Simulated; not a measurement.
# AlSi+ (triplet): one geometry, many settings

What do other methods and options give for AlSi+ (triplet) at this geometry, and how long do they take?

Program: an electronic-structure code, Gaussian basis. Level of theory: the settings change from run to run. These are calculated values, not measurements.

16 further runs of the same task are left out: 7 that didn't finish, 9 set aside as unsound or not needed. Runs told in other sessions of the task aren't counted.

### Step 1. What is computed

The geometry is a PBE0/def2-TZVP stationary point (not a proven minimum) of the parent state, kept for this charge and spin.

2 atoms, charge 1, spin multiplicity 3.

Atoms are counted from 1 here; the program's logs count them from 0.

Bond lengths: Si1–Al2 2.416 Å.

Coordinates:

| atom | x (Å) | y (Å) | z (Å) |
| --- | --- | --- | --- |
| Si1 | 0.0000 | 0.0000 | 0.0000 |
| Al2 | 0.0000 | 0.0000 | 2.4162 |

### Step 2. HF (ROHF)/6-31++G**

Input file in.yaml:

```yaml
crystal:
  periodic: [false, false, false]
  atoms:
    - {symbol: Si, position_ang: [0.000000, 0.000000, 0.000000]}
    - {symbol: Al, position_ang: [0.000000, 0.000000, 2.416200]}
basis:
  gaussian: {orbitals: "6-31++G**"}
total_charge: 1
magnetization: {spin_polarized: false, initial_magnetization: 2}
hamiltonian: {xc: hf}
output: {orbitals: {seedname: orbitals}}
```

Command:

```console
$ dft run in.yaml --threads 1 --pin off --events-out ev --progress --plain --max-ram 2393MiB
```

The log of the run:

```text
Functional definition: HF
  name "HF"
  cite "Fock, Z. Phys. 61, 126 (1930) doi:10.1007/BF01340294"
  parent pbe
  exchange = exact_x
  correlation = 0
370 factors; integrals over basis functions are off by at most 1.2e-3 eV
mean field evaluation 1: about -14434.2660 eV, gradient 8.1e0 eV
mean field evaluation 2: about -14434.3667 eV, gradient 8.0e0 eV
mean field evaluation 4: about -14434.8122 eV, gradient 1.6e0 eV
mean field evaluation 8: about -14434.8504 eV, gradient 2.9e-1 eV
mean field evaluation 16: about -14434.8745 eV, gradient 3.3e-1 eV
mean field evaluation 32: about -14435.1138 eV, gradient 3.2e-4 eV
mean field evaluation 64: about -14434.9996 eV, gradient 4.6e-1 eV
mean field evaluation 96: about -14435.0574 eV, gradient 5.7e-1 eV
mean field evaluation 128: about -14434.6750 eV, gradient 2.1e0 eV
mean field evaluation 160: about -14434.8527 eV, gradient 1.6e-5 eV
mean field -14435.11381974 eV, -530.4806484037 hartree, gradient 8.4e-6 eV, S^2 2.000000; 5 other end points of the search recorded, 0 dependent functions left out
reference -14435.11381974 eV, -530.4806484037 hartree; 14, 12 occupied and 32, 34 virtual orbitals, 370 factors
Total energy: -14435.11381974 eV, -530.4806484037 hartree
```

It took 1.4 s on 1 thread of Arm Neoverse N1, shared host.

### Step 3. CASSCF(4,7)/cc-pVDZ

Input file in.yaml:

```yaml
crystal:
  periodic: [false, false, false]
  atoms:
    - {symbol: Si, position_ang: [0.000000, 0.000000, 0.000000]}
    - {symbol: Al, position_ang: [0.000000, 0.000000, 2.416200]}
basis:
  gaussian: {orbitals: cc-pVDZ}
total_charge: 1
magnetization: {spin_polarized: false, initial_magnetization: 2}
correlation: {active_space: {window: {electrons: 4, orbitals: 7}, states: [{multiplicity: 3, weights: [1, 0.5, 1, 1]}]}}
```

The command is unchanged.

The log of the run:

```text
Functional definition: HF
  name "HF"
  cite "Fock, Z. Phys. 61, 126 (1930) doi:10.1007/BF01340294"
  parent pbe
  exchange = exact_x
  correlation = 0
659 factors; integrals over basis functions are off by at most 1.1e-7 eV
mean field evaluation 1: about -14435.3089 eV, gradient 7.1e0 eV
mean field evaluation 2: about -14435.4088 eV, gradient 7.0e0 eV
mean field evaluation 4: about -14435.7915 eV, gradient 1.3e0 eV
mean field evaluation 8: about -14435.8195 eV, gradient 2.1e-1 eV
mean field evaluation 16: about -14435.8207 eV, gradient 1.9e-6 eV
mean field evaluation 32: about -14436.0081 eV, gradient 1.2e-4 eV
mean field evaluation 64: about -14435.9938 eV, gradient 2.4e-1 eV
mean field evaluation 96: about -14435.4602 eV, gradient 5.1e0 eV
mean field evaluation 128: about -14435.8207 eV, gradient 1.4e-2 eV
mean field -14436.00807907 eV, -530.5135118279 hartree, gradient 6.0e-6 eV, S^2 2.000000; 11 other end points of the search recorded, 0 dependent functions left out
reference -14436.00807907 eV, -530.5135118279 hartree; 14, 12 occupied and 22, 24 virtual orbitals, 659 factors
state -14437.05453868 eV, -530.5519685096 hartree
state -14436.96324087 eV, -530.5486133770 hartree
state -14436.96324067 eV, -530.5486133696 hartree
state -14434.37337108 eV, -530.4534374174 hartree
an earlier search ended where averaged states of different weights were degenerate, so these states were given the mean of their weights and the orbitals were optimised with it
Total energy: -14436.24936312 eV, -530.5223788534 hartree
```

It took 6.5 s on 1 thread of Arm Neoverse N1, shared host.

From the report: 441 determinants; active occupations (of the averaged states) 1.75, 0.69, 0.69, 0.62, 0.12, 0.12, 0.02.

### Step 4. CASSCF(6,7)/def2-mTZVP

Input file in.yaml:

```yaml
crystal:
  periodic: [false, false, false]
  atoms:
    - {symbol: Si, position_ang: [0.000000, 0.000000, 0.000000]}
    - {symbol: Al, position_ang: [0.000000, 0.000000, 2.416200]}
basis:
  gaussian: {orbitals: def2-mTZVP}
total_charge: 1
magnetization: {spin_polarized: false, initial_magnetization: 2}
correlation: {active_space: {window: {electrons: 6, orbitals: 7}}}
output: {forces: true}
```

Launched as before.

The log of the run:

```text
Functional definition: HF
  name "HF"
  cite "Fock, Z. Phys. 61, 126 (1930) doi:10.1007/BF01340294"
  parent pbe
  exchange = exact_x
  correlation = 0
373 factors; integrals over basis functions are off by at most 9.2e-4 eV
mean field evaluation 1: about -14435.0803 eV, gradient 8.6e0 eV
mean field evaluation 2: about -14435.1170 eV, gradient 8.6e0 eV
mean field evaluation 4: about -14435.5801 eV, gradient 1.7e0 eV
mean field evaluation 8: about -14435.6285 eV, gradient 3.0e-1 eV
mean field evaluation 16: about -14435.6548 eV, gradient 3.7e-1 eV
mean field evaluation 32: about -14435.9033 eV, gradient 4.9e-4 eV
mean field evaluation 64: about -14426.4949 eV, gradient 1.7e1 eV
mean field evaluation 96: about -14435.6308 eV, gradient 1.4e-6 eV
mean field evaluation 128: about -14435.6264 eV, gradient 6.7e-1 eV
mean field -14435.90330212 eV, -530.5096613460 hartree, gradient 1.5e-6 eV, S^2 2.000000; 12 other end points of the search recorded, 0 dependent functions left out
reference -14435.90330212 eV, -530.5096613460 hartree; 14, 12 occupied and 30, 32 virtual orbitals, 373 factors
state -14437.24765853 eV, -530.5590655330 hartree
the calculation of the forces begins
Total energy: -14437.24765853 eV, -530.5590655330 hartree
Atom 0 at     0.000000     0.000000     0.000000 Å, force     0.000000     0.000000    -2.117977 eV/Å
Atom 1 at     0.000000     0.000000     2.416200 Å, force    -0.000000    -0.000000     2.117977 eV/Å
Dipole moment:    -0.000000    -0.000000     0.271022 e Å
```

It took 9 s on 1 thread of Arm Neoverse N1, shared host.

From the report: 1,225 determinants; active occupations 1.97, 1.90, 1.00, 0.99, 0.05, 0.05, 0.03.

### Step 5. CISDT/cc-pVDZ

Input file in.yaml:

```yaml
crystal:
  periodic: [false, false, false]
  atoms:
    - {symbol: Si, position_ang: [0.000000, 0.000000, 0.000000]}
    - {symbol: Al, position_ang: [0.000000, 0.000000, 2.416200]}
basis:
  gaussian: {orbitals: cc-pVDZ}
total_charge: 1
magnetization: {spin_polarized: false, initial_magnetization: 2}
hamiltonian: {pseudopotentials: {relativity: scalar}}
correlation: {active_space: {ras: {orbitals: [2, 2, 22], electrons: 6, max_holes: 3, max_particles: 3}, fixed_orbitals: true}}
```

Same command.

The log of the run:

```text
Functional definition: HF
  name "HF"
  cite "Fock, Z. Phys. 61, 126 (1930) doi:10.1007/BF01340294"
  parent pbe
  exchange = exact_x
  correlation = 0
367 factors; integrals over basis functions are off by at most 7.1e-4 eV
mean field evaluation 1: about -14460.8499 eV, gradient 7.0e0 eV
mean field evaluation 2: about -14460.9483 eV, gradient 7.0e0 eV
mean field evaluation 4: about -14461.3293 eV, gradient 1.3e0 eV
mean field evaluation 8: about -14461.3571 eV, gradient 2.1e-1 eV
mean field evaluation 16: about -14461.3583 eV, gradient 1.8e-6 eV
mean field evaluation 32: about -14461.5454 eV, gradient 1.0e-4 eV
mean field evaluation 64: about -14461.5314 eV, gradient 2.5e-1 eV
mean field evaluation 96: about -14460.9940 eV, gradient 5.1e0 eV
mean field evaluation 128: about -14461.3583 eV, gradient 1.3e-2 eV
mean field -14461.54539700 eV, -531.4519909521 hartree, gradient 1.7e-6 eV, S^2 2.000000; 11 other end points of the search recorded, 0 dependent functions left out
reference -14461.54539700 eV, -531.4519909521 hartree; 14, 12 occupied and 22, 24 virtual orbitals, 367 factors
state -14464.85589856 eV, -531.5736496406 hartree
Total energy: -14464.85589856 eV, -531.5736496406 hartree
Relativity: scalar
```

It took 3.2 s on 1 thread of Arm Neoverse N1, shared host.

From the report: 64,560 determinants.

### Step 6. CCSDT(Q) on ROHF/cc-pVDZ

Input file in.yaml:

```yaml
crystal:
  periodic: [false, false, false]
  atoms:
    - {symbol: Si, position_ang: [0.000000, 0.000000, 0.000000]}
    - {symbol: Al, position_ang: [0.000000, 0.000000, 2.416200]}
basis:
  gaussian: {orbitals: cc-pVDZ}
total_charge: 1
magnetization: {spin_polarized: false, initial_magnetization: 2}
correlation: {method: ccsdt_q, electrons: valence}
scf: {lower_state_search: off}
```

Same command.

The log of the run:

```text
Functional definition: HF
  name "HF"
  cite "Fock, Z. Phys. 61, 126 (1930) doi:10.1007/BF01340294"
  parent pbe
  exchange = exact_x
  correlation = 0
these checks for a lower state are left out or cut short: stability, starts, cluster_reference, orbital_swaps, neighbouring_geometries, increment
659 factors; integrals over basis functions are off by at most 1.1e-7 eV
mean field evaluation 1: about -14435.3089 eV, gradient 7.1e0 eV
mean field evaluation 2: about -14435.4088 eV, gradient 7.0e0 eV
mean field evaluation 4: about -14435.7915 eV, gradient 1.3e0 eV
mean field evaluation 8: about -14435.8195 eV, gradient 2.1e-1 eV
mean field evaluation 16: about -14435.8207 eV, gradient 1.9e-6 eV
mean field -14435.82067506 eV, -530.5066248579 hartree, gradient 1.9e-6 eV, S^2 2.000000; 0 other end points of the search recorded, 0 dependent functions left out
10 core orbitals not correlated: weight in the atoms' cores, before any rotation towards them, 1.000 or more for the frozen orbitals, at most 0.000 for the correlated occupied ones
reference -14435.82067506 eV, -530.5066248579 hartree; 4, 2 occupied and 22, 24 virtual orbitals, 659 factors
second order -2.53755968 eV of doubles, -0.06575739 eV of singles
cycle   1  -3.13271631 eV  change   -5.3e-1 eV  update   9.8e-2
cycle   2  -3.48997126 eV  change   -3.6e-1 eV  update   5.1e-2
cycle   3  -3.60690634 eV  change   -1.2e-1 eV  update   2.9e-2
cycle   4  -3.62210141 eV  change   -1.5e-2 eV  update   1.4e-2
cycle   5  -3.63155904 eV  change   -9.5e-3 eV  update   7.4e-3
cycle   6  -3.63059012 eV  change    9.7e-4 eV  update   3.9e-3
cycle   7  -3.62912405 eV  change    1.5e-3 eV  update   1.8e-3
cycle   8  -3.63134323 eV  change   -2.2e-3 eV  update   1.2e-3
cycle   9  -3.63169697 eV  change   -3.5e-4 eV  update   8.2e-4
cycle  10  -3.63110929 eV  change    5.9e-4 eV  update   4.8e-4
cycle  11  -3.63145800 eV  change   -3.5e-4 eV  update   2.9e-4
cycle  12  -3.63161656 eV  change   -1.6e-4 eV  update   1.9e-4
cycle  13  -3.63170645 eV  change   -9.0e-5 eV  update   8.6e-5
cycle  14  -3.63160172 eV  change    1.0e-4 eV  update   4.1e-5
cycle  15  -3.63158613 eV  change    1.6e-5 eV  update   1.7e-5
cycle  16  -3.63159613 eV  change   -1.0e-5 eV  update   9.6e-6
cycle  17  -3.63160677 eV  change   -1.1e-5 eV  update   4.7e-6
cycle  18  -3.63160886 eV  change   -2.1e-6 eV  update   2.5e-6
cycle  19  -3.63160768 eV  change    1.2e-6 eV  update   1.1e-6
cycle  20  -3.63160621 eV  change    1.5e-6 eV  update   5.2e-7
cycle  21  -3.63160609 eV  change    1.2e-7 eV  update   2.8e-7
perturbative correction -0.01233231 eV, -0.0004532040 hartree
Total energy: -14439.46461347 eV, -530.6405371242 hartree
Checks for a lower state left out: stability, starts, cluster_reference, orbital_swaps, neighbouring_geometries, increment
```

Run time: 4.9 s. Hardware: 1 thread of Arm Neoverse N1, shared host.

From the report: correlation -3.6439 eV; T1 0.045; largest double amplitude 0.18.

### Step 7. CASSCF(6,6)/cc-pVDZ

Edit in.yaml of step 6 so:

```diff
@@ -9,3 +9,3 @@
 magnetization: {spin_polarized: false, initial_magnetization: 2}
-correlation: {method: ccsdt_q, electrons: valence}
-scf: {lower_state_search: off}
+correlation: {active_space: {window: {electrons: 6, orbitals: 6}}}
+accuracy: high
```

Launched as before.

The log of the run:

```text
Functional definition: HF
  name "HF"
  cite "Fock, Z. Phys. 61, 126 (1930) doi:10.1007/BF01340294"
  parent pbe
  exchange = exact_x
  correlation = 0
690 factors; integrals over basis functions are off by at most 3.8e-9 eV
mean field evaluation 1: about -14435.3041 eV, gradient 7.1e0 eV
mean field evaluation 2: about -14435.4091 eV, gradient 7.0e0 eV
mean field evaluation 4: about -14435.7916 eV, gradient 1.3e0 eV
mean field evaluation 8: about -14435.8195 eV, gradient 2.1e-1 eV
mean field evaluation 16: about -14435.8207 eV, gradient 5.4e-7 eV
mean field evaluation 32: about -14436.0081 eV, gradient 3.2e-3 eV
mean field evaluation 64: about -14436.0081 eV, gradient 2.6e-7 eV
mean field evaluation 96: about -14436.0081 eV, gradient 9.3e-4 eV
mean field evaluation 128: about -14435.9844 eV, gradient 7.9e-1 eV
mean field evaluation 160: about -14435.7100 eV, gradient 7.1e-1 eV
mean field -14436.00807908 eV, -530.5135118284 hartree, gradient 3.2e-8 eV, S^2 2.000000; 11 other end points of the search recorded, 0 dependent functions left out
reference -14436.00807908 eV, -530.5135118284 hartree; 14, 12 occupied and 22, 24 virtual orbitals, 690 factors
state -14436.95781115 eV, -530.5484138381 hartree
the orbitals are reached from a further start. From the first start the search ends at -14436.90740707 eV, -530.5465615224 hartree
Total energy: -14436.95781115 eV, -530.5484138381 hartree
```

Wall time 8.5 s (1 thread of Arm Neoverse N1, shared host).

From the report: 400 determinants; active occupations 1.99, 1.94, 1.01, 0.99, 0.04, 0.03.

### Step 8. CASSCF(6,4)/cc-pVDZ

Edit in.yaml of step 7 so:

```diff
@@ -9,3 +9,2 @@
 magnetization: {spin_polarized: false, initial_magnetization: 2}
-correlation: {active_space: {window: {electrons: 6, orbitals: 6}}}
-accuracy: high
+correlation: {active_space: {window: {electrons: 6, orbitals: 4}}}
```

Same command.

The log of the run:

```text
Functional definition: HF
  name "HF"
  cite "Fock, Z. Phys. 61, 126 (1930) doi:10.1007/BF01340294"
  parent pbe
  exchange = exact_x
  correlation = 0
367 factors; integrals over basis functions are off by at most 7.1e-4 eV
mean field evaluation 1: about -14435.3093 eV, gradient 7.1e0 eV
mean field evaluation 2: about -14435.4087 eV, gradient 7.0e0 eV
mean field evaluation 4: about -14435.7915 eV, gradient 1.3e0 eV
mean field evaluation 8: about -14435.8195 eV, gradient 2.1e-1 eV
mean field evaluation 16: about -14435.8206 eV, gradient 1.9e-6 eV
mean field evaluation 32: about -14436.0079 eV, gradient 4.3e-2 eV
mean field evaluation 64: about -14436.0081 eV, gradient 1.3e-4 eV
mean field evaluation 96: about -14436.0081 eV, gradient 2.2e-6 eV
mean field evaluation 128: about -14434.4226 eV, gradient 6.8e0 eV
mean field -14436.00806163 eV, -530.5135111870 hartree, gradient 6.0e-6 eV, S^2 2.000000; 12 other end points of the search recorded, 0 dependent functions left out
reference -14436.00806163 eV, -530.5135111870 hartree; 14, 12 occupied and 22, 24 virtual orbitals, 367 factors
state -14436.00860480 eV, -530.5135311483 hartree
Total energy: -14436.00860480 eV, -530.5135311483 hartree
```

Wall time 8 s (1 thread of Arm Neoverse N1, shared host).

From the report: 16 determinants; active occupations 2.00, 2.00, 1.00, 1.00.

### Step 9. HF (ROHF)/cc-pVDZ

Edit in.yaml of step 8 so:

```diff
@@ -9,2 +9,4 @@
 magnetization: {spin_polarized: false, initial_magnetization: 2}
-correlation: {active_space: {window: {electrons: 6, orbitals: 4}}}
+hamiltonian: {xc: hf}
+scf: {lower_state_search: light}
+output: {orbitals: {seedname: orbitals}}
```

The command is unchanged.

The log of the run:

```text
Functional definition: HF
  name "HF"
  cite "Fock, Z. Phys. 61, 126 (1930) doi:10.1007/BF01340294"
  parent pbe
  exchange = exact_x
  correlation = 0
367 factors; integrals over basis functions are off by at most 7.1e-4 eV
mean field evaluation 1: about -14435.3093 eV, gradient 7.1e0 eV
mean field evaluation 2: about -14435.4087 eV, gradient 7.0e0 eV
mean field evaluation 4: about -14435.7915 eV, gradient 1.3e0 eV
mean field evaluation 8: about -14435.8195 eV, gradient 2.1e-1 eV
mean field evaluation 16: about -14435.8358 eV, gradient 2.9e-1 eV
mean field evaluation 32: about -14436.0081 eV, gradient 3.1e-3 eV
mean field evaluation 64: about -14435.9291 eV, gradient 2.5e-1 eV
mean field evaluation 96: about -14431.9283 eV, gradient 3.5e0 eV
mean field evaluation 128: about -14435.8276 eV, gradient 4.1e0 eV
mean field -14436.00806163 eV, -530.5135111870 hartree, gradient 9.9e-6 eV, S^2 2.000000; 5 other end points of the search recorded, 0 dependent functions left out
reference -14436.00806163 eV, -530.5135111870 hartree; 14, 12 occupied and 22, 24 virtual orbitals, 367 factors
Total energy: -14436.00806163 eV, -530.5135111870 hartree
```

It took 1 s on 1 thread of Arm Neoverse N1, shared host.

[end of part 1 of 2]
